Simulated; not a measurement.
# BH₄ (doublet): wave-function methods side by side at distance B1–H4 along a hydrogen transfer = 1.485 Å, cc-pVDZ

How much of the correlation energy of BH₄ (doublet) does each wave-function method recover here?

Computed with an electronic-structure code, Gaussian basis. Level: cc-pVDZ, core rule «outside noble gas», up to 1 orbitals frozen.

To be run: UHF; CCSD(T) on ROHF; CCSD(T) on UHF; BCCD(T) on ROHF; CISD; CCSDT(Q) on ROHF; CCSDT(Q) on UHF; CCSDTQ on ROHF; CCSDTQ on UHF; CASSCF and MRCISD+Q, 3 electrons in 3 orbitals; CASSCF and NEVPT2, 3 electrons in 3 orbitals; CASSCF and MRCISD+Q, 7 electrons in 8 orbitals; CASSCF and NEVPT2, 7 electrons in 8 orbitals; Full CI.

4 further runs of the same task are left out: 4 for a known fault of the program.

## Step 1: The geometry

The geometry derives from fragments relaxed apart (PBE0/def2-TZVP) and kept rigid, so it is no stationary point. A hydrogen atom is moved between rigid fragments.

5 atoms, charge 0, spin multiplicity 2.

Atoms are counted from 1 here; the program's logs count them from 0.

Bond lengths: B1–H2 1.193 Å, B1–H3 1.193 Å. Angles: H2–B1–H3 120.0°.

Coordinates:

```xyz
5

B    -0.1861    0.0000    0.0000
H    -0.7828    1.0336    0.0000
H    -0.7828   -1.0336    0.0000
H     1.2989    0.0000    0.0000
H     2.2629    0.0000    0.0000
```

In the tables R marks a restricted open-shell determinant and U an unrestricted one; 'valence' is the active space of 7 electrons in 8 orbitals; 'pair' is the active space of 3 electrons in 3 orbitals; energies count from the table's Hartree-Fock row.

## Step 2: UHF

File in.yaml:

```yaml
crystal:
  periodic: [false, false, false]
  atoms:
    - {symbol: B, position_ang: [-0.186104, 0.000000, 0.000000]}
    - {symbol: H, position_ang: [-0.782837, 1.033571, 0.000000]}
    - {symbol: H, position_ang: [-0.782837, -1.033571, 0.000000]}
    - {symbol: H, position_ang: [1.298896, 0.000000, 0.000000]}
    - {symbol: H, position_ang: [2.262896, 0.000000, 0.000000]}
basis:
  gaussian: {orbitals: cc-pVDZ}
magnetization: {spin_polarized: true, initial_magnetization: 1}
hamiltonian: {xc: hf}
output: {orbitals: {seedname: orbitals}}
```

Command:

```
$ dft run in.yaml --threads 1 --pin off --events-out ev --progress --plain --max-ram 2816MiB --backend cpu
```

The log of the run:

```text
Functional definition: HF
  name "HF"
  cite "Fock, Z. Phys. 61, 126 (1930) doi:10.1007/BF01340294"
  parent pbe
  exchange = exact_x
  correlation = 0
303 factors; integrals over basis functions are off by at most 1.0e-3 eV
mean field evaluation 1: about -729.8605 eV, gradient 8.1e0 eV
mean field evaluation 2: about -729.8603 eV, gradient 8.1e0 eV
mean field evaluation 4: about -730.7020 eV, gradient 1.1e0 eV
mean field evaluation 8: about -730.7276 eV, gradient 2.0e-3 eV
mean field -730.72759347 eV, -26.8537437550 hartree, gradient 2.6e-5 eV, S^2 0.782096; 0 other end points of the search recorded, 0 dependent functions left out
reference -730.72759347 eV, -26.8537437550 hartree; 5, 4 occupied and 29, 30 virtual orbitals, 303 factors
Total energy: -730.72759347 eV, -26.8537437550 hartree
```

It took 0.22 s on 1 thread of AMD EPYC 7R13, shared host.

From the report: ⟨S²⟩ of the determinant 0.782 (pure doublet: 0.75).

## Step 3: CCSD(T) on ROHF

in.yaml, as its differences from that of step 2:

```diff
@@ -10,4 +10,3 @@
   gaussian: {orbitals: cc-pVDZ}
-magnetization: {spin_polarized: true, initial_magnetization: 1}
-hamiltonian: {xc: hf}
-output: {orbitals: {seedname: orbitals}}
+magnetization: {spin_polarized: false, initial_magnetization: 1}
+correlation: {method: ccsd_t, electrons: outside_noble_gas}
```

Same command.

The log of the run, shortened:

```text
Functional definition: HF
  name "HF"
  cite "Fock, Z. Phys. 61, 126 (1930) doi:10.1007/BF01340294"
  parent pbe
[...]
303 factors; integrals over basis functions are off by at most 1.0e-3 eV
[...]
mean field -730.47618055 eV, -26.8445045006 hartree, gradient 2.1e-6 eV, S^2 0.750000; 1 other end points of the search recorded, 0 dependent functions left out
determinant -730.47618055 eV, -26.8445045006 hartree, with singles and doubles -734.24607843 eV, -26.9830456924 hartree
determinant -729.00297252 eV, -26.7903651043 hartree, with singles and doubles -732.95260896 eV, -26.9355115663 hartree
1 core orbitals not correlated: weight in the atoms' cores, before any rotation towards them, 1.000 or more for the frozen orbitals, at most 0.000 for the correlated occupied ones
reference -730.47618055 eV, -26.8445045006 hartree; 4, 3 occupied and 29, 30 virtual orbitals, 303 factors
second order -2.87997778 eV of doubles, -0.12669163 eV of singles
cycle   1  -3.76998875 eV  change   -9.1e-5 eV  update   1.9e-4
[...]
cycle   6  -3.77004402 eV  change   -3.2e-6 eV  update   6.8e-7
perturbative correction -0.06043093 eV, -0.0022207956 hartree
Total energy: -734.30665550 eV, -26.9852718586 hartree
```

Wall time 0.94 s (1 thread of AMD EPYC 7R13, shared host).

From the report: correlation -3.8305 eV; T1 0.022; largest double amplitude 0.05.

## Step 4: CCSD(T) on UHF

in.yaml, as its differences from that of step 3:

```diff
@@ -10,3 +10,3 @@
   gaussian: {orbitals: cc-pVDZ}
-magnetization: {spin_polarized: false, initial_magnetization: 1}
+magnetization: {spin_polarized: true, initial_magnetization: 1}
 correlation: {method: ccsd_t, electrons: outside_noble_gas}
```

Same command.

The log of the run, shortened:

```text
Functional definition: HF
  name "HF"
  cite "Fock, Z. Phys. 61, 126 (1930) doi:10.1007/BF01340294"
  parent pbe
[...]
303 factors; integrals over basis functions are off by at most 1.0e-3 eV
[...]
mean field -730.72759347 eV, -26.8537437550 hartree, gradient 2.4e-6 eV, S^2 0.782096; 1 other end points of the search recorded, 0 dependent functions left out
determinant -730.72759347 eV, -26.8537437550 hartree, with singles and doubles -734.25030333 eV, -26.9832009547 hartree
determinant -729.11909910 eV, -26.7946326771 hartree, with singles and doubles -732.95433942 eV, -26.9355751592 hartree
1 core orbitals not correlated: weight in the atoms' cores, before any rotation towards them, 1.000 or more for the frozen orbitals, at most 0.000 for the correlated occupied ones
reference -730.72759347 eV, -26.8537437550 hartree; 4, 3 occupied and 29, 30 virtual orbitals, 303 factors
second order -2.72515437 eV of doubles, -0.00000000 eV of singles
cycle   1  -3.52278580 eV  change   -7.6e-5 eV  update   2.2e-4
[...]
cycle   6  -3.52284438 eV  change   -4.0e-6 eV  update   7.6e-7
perturbative correction -0.05575170 eV, -0.0020488373 hartree
Total energy: -734.30618955 eV, -26.9852547354 hartree
```

Run time: 0.74 s. Hardware: 1 thread of AMD EPYC 7R13, shared host.

From the report: ⟨S²⟩ of the determinant 0.782 (pure doublet: 0.75); correlation -3.5786 eV; T1 0.014; largest double amplitude 0.04.

## Step 5: BCCD(T) on ROHF

in.yaml, as its differences from that of step 4:

```diff
@@ -10,3 +10,3 @@
   gaussian: {orbitals: cc-pVDZ}
-magnetization: {spin_polarized: true, initial_magnetization: 1}
-correlation: {method: ccsd_t, electrons: outside_noble_gas}
+magnetization: {spin_polarized: false, initial_magnetization: 1}
+correlation: {method: bccd_t, electrons: outside_noble_gas}
```

Launched as before.

The log of the run, shortened:

```text
Functional definition: HF
  name "HF"
  cite "Fock, Z. Phys. 61, 126 (1930) doi:10.1007/BF01340294"
  parent pbe
[...]
303 factors; integrals over basis functions are off by at most 1.0e-3 eV
[...]
mean field -730.47618055 eV, -26.8445045006 hartree, gradient 2.1e-6 eV, S^2 0.750000; 1 other end points of the search recorded, 0 dependent functions left out
determinant -730.47618055 eV, -26.8445045006 hartree, with singles and doubles -734.24607843 eV, -26.9830456924 hartree
determinant -729.00297252 eV, -26.7903651043 hartree, with singles and doubles -732.95260896 eV, -26.9355115663 hartree
1 core orbitals not correlated: weight in the atoms' cores, before any rotation towards them, 1.000 or more for the frozen orbitals, at most 0.000 for the correlated occupied ones
reference -730.47618055 eV, -26.8445045006 hartree; 4, 3 occupied and 29, 30 virtual orbitals, 303 factors
second order -2.87997778 eV of doubles, -0.12669163 eV of singles
cycle   1  -3.77453718 eV  change   -4.6e-3 eV  update   3.5e-3
[...]
cycle   8  -3.77202649 eV  change   -4.0e-6 eV  update   3.0e-6
perturbative correction -0.05812262 eV, -0.0021359668 hartree
Total energy: -734.30632965 eV, -26.9852598839 hartree
```

Wall time 0.79 s (1 thread of AMD EPYC 7R13, shared host).

From the report: correlation -3.8301 eV; largest double amplitude 0.04.

## Step 6: CISD

in.yaml, as its differences from that of step 5:

```diff
@@ -11,2 +11,2 @@
 magnetization: {spin_polarized: false, initial_magnetization: 1}
-correlation: {method: bccd_t, electrons: outside_noble_gas}
+correlation: {active_space: {ras: {orbitals: [3, 1, 29], electrons: 7, max_holes: 2, max_particles: 2}, fixed_orbitals: true}}
```

Launched as before.

The log of the run:

```text
Functional definition: HF
  name "HF"
  cite "Fock, Z. Phys. 61, 126 (1930) doi:10.1007/BF01340294"
  parent pbe
  exchange = exact_x
  correlation = 0
303 factors; integrals over basis functions are off by at most 1.0e-3 eV
mean field evaluation 1: about -729.8404 eV, gradient 9.4e0 eV
mean field evaluation 2: about -729.8401 eV, gradient 9.4e0 eV
mean field evaluation 4: about -730.4682 eV, gradient 6.8e-1 eV
mean field evaluation 8: about -730.4762 eV, gradient 7.2e-3 eV
mean field -730.47618055 eV, -26.8445045006 hartree, gradient 2.1e-6 eV, S^2 0.750000; 0 other end points of the search recorded, 0 dependent functions left out
reference -730.47618055 eV, -26.8445045006 hartree; 5, 4 occupied and 29, 30 virtual orbitals, 303 factors
state -734.09818339 eV, -26.9776106500 hartree
Total energy: -734.09818339 eV, -26.9776106500 hartree
```

Wall time 0.85 s (1 thread of AMD EPYC 7R13, shared host).

From the report: 6,194 determinants.

## Step 7: CCSDT(Q) on ROHF

in.yaml, as its differences from that of step 6:

```diff
@@ -11,2 +11,2 @@
 magnetization: {spin_polarized: false, initial_magnetization: 1}
-correlation: {active_space: {ras: {orbitals: [3, 1, 29], electrons: 7, max_holes: 2, max_particles: 2}, fixed_orbitals: true}}
+correlation: {method: ccsdt_q, electrons: outside_noble_gas}
```

Same command.

The log of the run, shortened:

```text
Functional definition: HF
  name "HF"
  cite "Fock, Z. Phys. 61, 126 (1930) doi:10.1007/BF01340294"
  parent pbe
[...]
601 factors; integrals over basis functions are off by at most 2.2e-7 eV
[...]
mean field -730.47618231 eV, -26.8445045655 hartree, gradient 2.1e-6 eV, S^2 0.750000; 1 other end points of the search recorded, 0 dependent functions left out
determinant -730.47618231 eV, -26.8445045655 hartree, with singles and doubles -734.24606499 eV, -26.9830451987 hartree
determinant -729.00297515 eV, -26.7903652010 hartree, with singles and doubles -732.95259859 eV, -26.9355111852 hartree
1 core orbitals not correlated: weight in the atoms' cores, before any rotation towards them, 1.000 or more for the frozen orbitals, at most 0.000 for the correlated occupied ones
reference -730.47618231 eV, -26.8445045655 hartree; 4, 3 occupied and 29, 30 virtual orbitals, 601 factors
second order -2.87999545 eV of doubles, -0.12669158 eV of singles
cycle   1  -3.56837882 eV  change   -5.6e-1 eV  update   5.4e-2
[...]
cycle  13  -3.84510822 eV  change   -6.5e-8 eV  update   3.9e-7
perturbative correction -0.00159373 eV, -0.0000585686 hartree
Total energy: -734.32288427 eV, -26.9858682550 hartree
```

It took 4.4 s on 1 thread of AMD EPYC 7R13, shared host.

From the report: correlation -3.8467 eV; T1 0.022; largest double amplitude 0.05.

## Step 8: CCSDT(Q) on UHF

in.yaml, as its differences from that of step 7:

```diff
@@ -10,3 +10,3 @@
   gaussian: {orbitals: cc-pVDZ}
-magnetization: {spin_polarized: false, initial_magnetization: 1}
+magnetization: {spin_polarized: true, initial_magnetization: 1}
 correlation: {method: ccsdt_q, electrons: outside_noble_gas}
```

Launched as before.

The log of the run, shortened:

```text
Functional definition: HF
  name "HF"
  cite "Fock, Z. Phys. 61, 126 (1930) doi:10.1007/BF01340294"
  parent pbe
[...]
601 factors; integrals over basis functions are off by at most 2.2e-7 eV
[...]
mean field -730.72759503 eV, -26.8537438124 hartree, gradient 2.4e-6 eV, S^2 0.782096; 1 other end points of the search recorded, 0 dependent functions left out
determinant -730.72759503 eV, -26.8537438124 hartree, with singles and doubles -734.25028997 eV, -26.9832004638 hartree
determinant -729.11910182 eV, -26.7946327773 hartree, with singles and doubles -732.95432867 eV, -26.9355747642 hartree
1 core orbitals not correlated: weight in the atoms' cores, before any rotation towards them, 1.000 or more for the frozen orbitals, at most 0.000 for the correlated occupied ones
reference -730.72759503 eV, -26.8537438124 hartree; 4, 3 occupied and 29, 30 virtual orbitals, 601 factors
second order -2.72517127 eV of doubles, -0.00000000 eV of singles
cycle   1  -3.28196842 eV  change   -5.6e-1 eV  update   5.6e-2
[...]
cycle  14  -3.59389874 eV  change    5.0e-7 eV  update   1.9e-7
perturbative correction -0.00149225 eV, -0.0000548392 hartree
Total energy: -734.32298602 eV, -26.9858719941 hartree
```

Run time: 4.3 s. Hardware: 1 thread of AMD EPYC 7R13, shared host.

From the report: ⟨S²⟩ of the determinant 0.782 (pure doublet: 0.75); correlation -3.5954 eV; T1 0.014; largest double amplitude 0.05.

## Step 9: CCSDTQ on ROHF

in.yaml, as its differences from that of step 8:

```diff
@@ -10,3 +10,3 @@
   gaussian: {orbitals: cc-pVDZ}
-magnetization: {spin_polarized: true, initial_magnetization: 1}
-correlation: {method: ccsdt_q, electrons: outside_noble_gas}
+magnetization: {spin_polarized: false, initial_magnetization: 1}
+correlation: {method: ccsdtq, electrons: outside_noble_gas}
```

Command:

```
$ dft run in.yaml --threads 2 --pin off --events-out ev --progress --plain --max-ram 16896MiB --backend cuda --devices 0, --max-vram 18GiB
```

The log of the run, shortened:

```text
Functional definition: HF
  name "HF"
  cite "Fock, Z. Phys. 61, 126 (1930) doi:10.1007/BF01340294"
  parent pbe
[...]
601 factors; integrals over basis functions are off by at most 2.2e-7 eV
[...]
mean field -730.47618231 eV, -26.8445045655 hartree, gradient 2.1e-6 eV, S^2 0.750000; 1 other end points of the search recorded, 0 dependent functions left out
determinant -730.47618231 eV, -26.8445045655 hartree, with singles and doubles -734.24606457 eV, -26.9830451832 hartree
determinant -729.00297515 eV, -26.7903652010 hartree, with singles and doubles -732.95259797 eV, -26.9355111625 hartree
1 core orbitals not correlated: weight in the atoms' cores, before any rotation towards them, 1.000 or more for the frozen orbitals, at most 0.000 for the correlated occupied ones
reference -730.47618231 eV, -26.8445045655 hartree; 4, 3 occupied and 29, 30 virtual orbitals, 601 factors
second order -2.87999545 eV of doubles, -0.12669158 eV of singles
cycle   1  -3.56837995 eV  change   -5.6e-1 eV  update   5.4e-2
[...]
cycle  14  -3.84704017 eV  change    1.8e-7 eV  update   2.9e-7
Total energy: -734.32322249 eV, -26.9858806842 hartree
```

Wall time 8.5 s (1 × H100 (card shared with other runs) with 2 threads of AMD EPYC 7R13, shared host); peak host memory 0.86 GiB.

From the report: correlation -3.8470 eV; T1 0.022; largest double amplitude 0.05.

## Step 10: CCSDTQ on UHF

in.yaml, as its differences from that of step 9:

```diff
@@ -10,3 +10,3 @@
   gaussian: {orbitals: cc-pVDZ}
-magnetization: {spin_polarized: false, initial_magnetization: 1}
+magnetization: {spin_polarized: true, initial_magnetization: 1}
 correlation: {method: ccsdtq, electrons: outside_noble_gas}
```

Launched as before.

The log of the run, shortened:

```text
Functional definition: HF
  name "HF"
  cite "Fock, Z. Phys. 61, 126 (1930) doi:10.1007/BF01340294"
  parent pbe
[...]
601 factors; integrals over basis functions are off by at most 2.2e-7 eV
[...]
mean field -730.72759503 eV, -26.8537438124 hartree, gradient 2.4e-6 eV, S^2 0.782096; 1 other end points of the search recorded, 0 dependent functions left out
determinant -730.72759503 eV, -26.8537438124 hartree, with singles and doubles -734.25028956 eV, -26.9832004485 hartree
determinant -729.11910182 eV, -26.7946327773 hartree, with singles and doubles -732.95432855 eV, -26.9355747600 hartree
1 core orbitals not correlated: weight in the atoms' cores, before any rotation towards them, 1.000 or more for the frozen orbitals, at most 0.000 for the correlated occupied ones
reference -730.72759503 eV, -26.8537438124 hartree; 4, 3 occupied and 29, 30 virtual orbitals, 601 factors
second order -2.72517127 eV of doubles, -0.00000000 eV of singles
cycle   1  -3.28196951 eV  change   -5.6e-1 eV  update   5.6e-2
[...]
cycle  15  -3.59571724 eV  change    3.5e-7 eV  update   1.8e-7
Total energy: -734.32331227 eV, -26.9858839838 hartree
```

It took 9 s on 1 × H100 (card shared with other runs) with 2 threads of AMD EPYC 7R13, shared host; peak host memory 0.86 GiB.

From the report: ⟨S²⟩ of the determinant 0.782 (pure doublet: 0.75); correlation -3.5957 eV; T1 0.014; largest double amplitude 0.05.

## Step 11: CASSCF and MRCISD+Q, 3 electrons in 3 orbitals

in.yaml, as its differences from that of step 10:

```diff
@@ -10,3 +10,3 @@
   gaussian: {orbitals: cc-pVDZ}
-magnetization: {spin_polarized: true, initial_magnetization: 1}
-correlation: {method: ccsdtq, electrons: outside_noble_gas}
+magnetization: {spin_polarized: false, initial_magnetization: 1}
+correlation: {method: fic_mrcisd_q, electrons: outside_noble_gas, active_space: {window: {electrons: 3, orbitals: 3}}}
```

Command:

```
$ dft run in.yaml --threads 1 --pin off --events-out ev --progress --plain --max-ram 2816MiB --backend cpu
```

The log of the run, shortened:

```text
Functional definition: HF
  name "HF"
  cite "Fock, Z. Phys. 61, 126 (1930) doi:10.1007/BF01340294"
  parent pbe
[...]
303 factors; integrals over basis functions are off by at most 1.0e-3 eV
[...]
mean field -730.47618055 eV, -26.8445045006 hartree, gradient 2.1e-6 eV, S^2 0.750000; 0 other end points of the search recorded, 0 dependent functions left out
reference -730.47618055 eV, -26.8445045006 hartree; 5, 4 occupied and 29, 30 virtual orbitals, 303 factors
state -731.17486678 eV, -26.8701807459 hartree
contracted CI cycle   1: correlation 0.00000000 eV, 0.0000000000 hartree, residual 1.38e1 eV
contracted CI cycle   2: correlation -2.90474006 eV, -0.1067472282 hartree, residual 2.20e0 eV
contracted CI cycle   3: correlation -2.98096462 eV, -0.1095484291 hartree, residual 5.06e-1 eV
contracted CI cycle   4: correlation -2.98538415 eV, -0.1097108441 hartree, residual 1.39e-1 eV
contracted CI cycle   5: correlation -2.98571975 eV, -0.1097231769 hartree, residual 5.25e-2 eV
contracted CI cycle   6: correlation -2.98576904 eV, -0.1097249882 hartree, residual 1.84e-2 eV
contracted CI cycle   7: correlation -2.98577520 eV, -0.1097252146 hartree, residual 5.75e-3 eV
contracted CI cycle   8: correlation -2.98577576 eV, -0.1097252354 hartree, residual 1.81e-3 eV
contracted CI cycle   9: correlation -2.98577582 eV, -0.1097252376 hartree, residual 5.91e-4 eV
state -731.17486678 eV, -26.8701807459 hartree; corrected -734.32879977 eV, -26.9860856457 hartree
Total energy: -734.32879977 eV, -26.9860856457 hartree
```

Wall time 0.7 s (1 thread of AMD EPYC 7R13, shared host).

From the report: 9 determinants; active occupations 1.97, 1.00, 0.03.

## Step 12: CASSCF and NEVPT2, 3 electrons in 3 orbitals

in.yaml, as its differences from that of step 11:

```diff
@@ -11,2 +11,2 @@
 magnetization: {spin_polarized: false, initial_magnetization: 1}
-correlation: {method: fic_mrcisd_q, electrons: outside_noble_gas, active_space: {window: {electrons: 3, orbitals: 3}}}
+correlation: {method: sc_nevpt2, electrons: outside_noble_gas, active_space: {window: {electrons: 3, orbitals: 3}}}
```

Launched as before.

The log of the run:

```text
Functional definition: HF
  name "HF"
  cite "Fock, Z. Phys. 61, 126 (1930) doi:10.1007/BF01340294"
  parent pbe
  exchange = exact_x
  correlation = 0
303 factors; integrals over basis functions are off by at most 1.0e-3 eV
mean field evaluation 1: about -729.8404 eV, gradient 9.4e0 eV
mean field evaluation 2: about -729.8401 eV, gradient 9.4e0 eV
mean field evaluation 4: about -730.4682 eV, gradient 6.8e-1 eV
mean field evaluation 8: about -730.4762 eV, gradient 7.2e-3 eV
mean field -730.47618055 eV, -26.8445045006 hartree, gradient 2.1e-6 eV, S^2 0.750000; 0 other end points of the search recorded, 0 dependent functions left out
reference -730.47618055 eV, -26.8445045006 hartree; 5, 4 occupied and 29, 30 virtual orbitals, 303 factors
state -731.17486678 eV, -26.8701807459 hartree
state -731.17486678 eV, -26.8701807459 hartree; corrected -733.55083072 eV, -26.9574958103 hartree
Total energy: -733.55083072 eV, -26.9574958103 hartree
```

Run time: 0.27 s. Hardware: 1 thread of AMD EPYC 7R13, shared host.

From the report: 9 determinants; active occupations 1.97, 1.00, 0.03.

[end of part 1 of 2]
